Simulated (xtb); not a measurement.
xtb input (GFN1-xTB):

```bash
xtb mol.xyz --gfn 1 --sp --chrg -1 --uhf 0
```
mol.xyz:
```
6

O      1.18305207     0.34569777     0.00221414
C     -0.01560079     0.64877161    -0.00691488
C     -0.95954357    -0.64362375     0.00203245
H     -0.38234312    -1.58832861     0.01484689
H     -1.61996547    -0.59478565     0.87932223
H     -1.61124183    -0.61335505    -0.88258769
```

Output:

```
           -------------------------------------------------
          |                Calculation Setup                |
           -------------------------------------------------

           -------------------------------------------------
          |                 G F N 1 - x T B                 |
           -------------------------------------------------

        Reference                      10.1021/acs.jctc.7b00118
      * Hamiltonian:
        H0-scaling (s, p, d)           1.850000    2.250000    2.000000
        zeta-weighting                 0.000000
      * Dispersion:
        s8                             2.400000
        a1                             0.630000
        a2                             5.000000
        s9                             0.000000
      * Repulsion:
        kExp                           1.500000
        rExp                           1.000000
      * Coulomb:
        alpha                          2.000000
        third order                    atomic
        anisotropic                    false
      * Halogen bond correction:
        rad-scale                      1.300000
        damping                        0.440000

          ...................................................
          :                      SETUP                      :
          :.................................................:
          :  # basis functions                  18          :
          :  # atomic orbitals                  18          :
          :  # shells                           12          :
          :  # electrons                        18          :
          :  # halogen bonds                     0          :
          :  max. iterations                   250          :
          :  Hamiltonian                  GFN1-xTB          :
          :  restarted?                      false          :
          :  GBSA solvation                  false          :
          :  PC potential                    false          :
          :  electronic temp.          300.0000000     K    :
          :  accuracy                    1.0000000          :
          :  -> integral cutoff          0.2500000E+02      :
          :  -> integral neglect         0.1000000E-07      :
          :  -> SCF convergence          0.1000000E-05 Eh   :
          :  -> wf. convergence          0.2000000E-04 e    :
          :  Broyden damping             0.4000000          :
          :  net charge                         -1          :
          :  unpaired electrons                  0          :
          ...................................................

 iter      E             dE          RMSdq      gap      omega  full diag
   1    -10.7275200 -0.107275E+02  0.743E+00    2.46       0.0  T
   2    -10.7366817 -0.916166E-02  0.451E+00    2.46       1.0  T
   3    -10.7369133 -0.231654E-03  0.594E-01    2.48       1.0  T
   4    -10.7371389 -0.225566E-03  0.139E-01    2.47       1.0  T
   5    -10.7371643 -0.253528E-04  0.568E-03    2.47       7.2  T
   6    -10.7371644 -0.129246E-06  0.140E-03    2.47      29.2  T
   7    -10.7371644 -0.507429E-08  0.190E-04    2.47     214.6  T
   8    -10.7371644 -0.739480E-10  0.377E-05    2.47    1082.2  T

   *** convergence criteria satisfied after 8 iterations ***

         #    Occupation            Energy/Eh            Energy/eV
      -------------------------------------------------------------
         1        2.0000           -0.4616544             -12.5623
       ...           ...                  ...                  ...
         3        2.0000           -0.3029039              -8.2424
         4        2.0000           -0.2855861              -7.7712
         5        2.0000           -0.2832323              -7.7071
         6        2.0000           -0.2581117              -7.0236
         7        2.0000           -0.2377806              -6.4703
         8        2.0000           -0.1904062              -5.1812
         9        2.0000           -0.0543253              -1.4783 (HOMO)
        10                          0.0364734               0.9925 (LUMO)
        11                          0.1058250               2.8796
        12                          0.1590419               4.3278
        13                          0.1688745               4.5953
        14                          0.3350674               9.1176
       ...                                ...                  ...
        18                          0.8703853              23.6844
      -------------------------------------------------------------
                  HL-Gap            0.0907986 Eh            2.4708 eV
             Fermi-level           -0.0089260 Eh           -0.2429 eV

 SCC (total)                   0 d,  0 h,  0 min,  0.014 sec
 SCC setup                      ...        0 min,  0.000 sec (  0.527%)
 Dispersion                     ...        0 min,  0.000 sec (  0.567%)
 classical contributions        ...        0 min,  0.000 sec (  0.095%)
 integral evaluation            ...        0 min,  0.001 sec (  7.274%)
 iterations                     ...        0 min,  0.006 sec ( 42.006%)
 molecular gradient             ...        0 min,  0.007 sec ( 47.987%)
 printout                       ...        0 min,  0.000 sec (  1.428%)

         :::::::::::::::::::::::::::::::::::::::::::::::::::::
         ::                     SUMMARY                     ::
         :::::::::::::::::::::::::::::::::::::::::::::::::::::
         :: total energy             -10.653179920649 Eh    ::
         :: gradient norm              0.042924398409 Eh/a0 ::
         :: HOMO-LUMO gap              2.470756844050 eV    ::
         ::.................................................::
         :: SCC energy               -10.737164402492 Eh    ::
         :: -> electrostatic           0.190256148645 Eh    ::
         :: repulsion energy           0.085016002825 Eh    ::
         :: dispersion energy         -0.001031520981 Eh    ::
         :: halogen bond corr.         0.000000000000 Eh    ::
         :: add. restraining           0.000000000000 Eh    ::
         :: total charge              -1.000000000000 e     ::
         :::::::::::::::::::::::::::::::::::::::::::::::::::::

           -------------------------------------------------
          |                Property Printout                |
           -------------------------------------------------

    * Orbital Energies and Occupations

         #    Occupation            Energy/Eh            Energy/eV
      -------------------------------------------------------------
         1        2.0000           -0.4616544             -12.5623
         2        2.0000           -0.3858468             -10.4994
         3        2.0000           -0.3029039              -8.2424
         4        2.0000           -0.2855861              -7.7712
         5        2.0000           -0.2832323              -7.7071
         6        2.0000           -0.2581117              -7.0236
         7        2.0000           -0.2377806              -6.4703
         8        2.0000           -0.1904062              -5.1812
         9        2.0000           -0.0543253              -1.4783 (HOMO)
        10                          0.0364734               0.9925 (LUMO)
        11                          0.1058250               2.8796
        12                          0.1590419               4.3278
        13                          0.1688745               4.5953
        14                          0.3350674               9.1176
        15                          0.4806093              13.0780
        16                          0.4887298              13.2990
        17                          0.6429830              17.4965
        18                          0.8703853              23.6844
Note: The following floating-point exceptions are signalling: IEEE_DENORMAL
normal termination of xtb
      -------------------------------------------------------------
                  HL-Gap            0.0907986 Eh            2.4708 eV
             Fermi-level           -0.0089260 Eh           -0.2429 eV

  Mulliken/CM5 charges         n(s)   n(p)   n(d)
     1O    -0.64100 -0.68290   1.767  4.874  0.000
     2C    -0.04935 -0.02364   1.402  2.647  0.000
     3C    -0.13472 -0.27179   1.031  3.104  0.000
     4H    -0.04229  0.00991   1.042  0.000  0.000
     5H    -0.06632 -0.01579   1.066  0.000  0.000
     6H    -0.06632 -0.01579   1.066  0.000  0.000

Wiberg/Mayer (AO) data.
largest (>0.10) Wiberg bond orders for each atom

 ---------------------------------------------------------------------------
     #   Z sym  total        # sym  WBO       # sym  WBO       # sym  WBO
 ---------------------------------------------------------------------------
     1   8 O    1.892 --     2 C    1.765
     2   6 C    2.809 --     1 O    1.765     3 C    0.927
     3   6 C    3.931 --     5 H    0.981     6 H    0.981     4 H    0.978
                             2 C    0.927
     4   1 H    1.041 --     3 C    0.978
     5   1 H    1.060 --     3 C    0.981
     6   1 H    1.060 --     3 C    0.981
 ---------------------------------------------------------------------------

Topologies differ in total number of bonds
Writing topology from bond orders to xtbtopo.mol

 dipole moment from electron density (au)
     X       Y       Z
  -0.8937  -0.7563   0.0035  total (Debye):    2.976

           -------------------------------------------------
          | TOTAL ENERGY              -10.653179920649 Eh   |
          | GRADIENT NORM               0.042924398409 Eh/α |
          | HOMO-LUMO GAP               2.470756844050 eV   |
           -------------------------------------------------

------------------------------------------------------------------------
------------------------------------------------------------------------
 total:
 SCF:
```
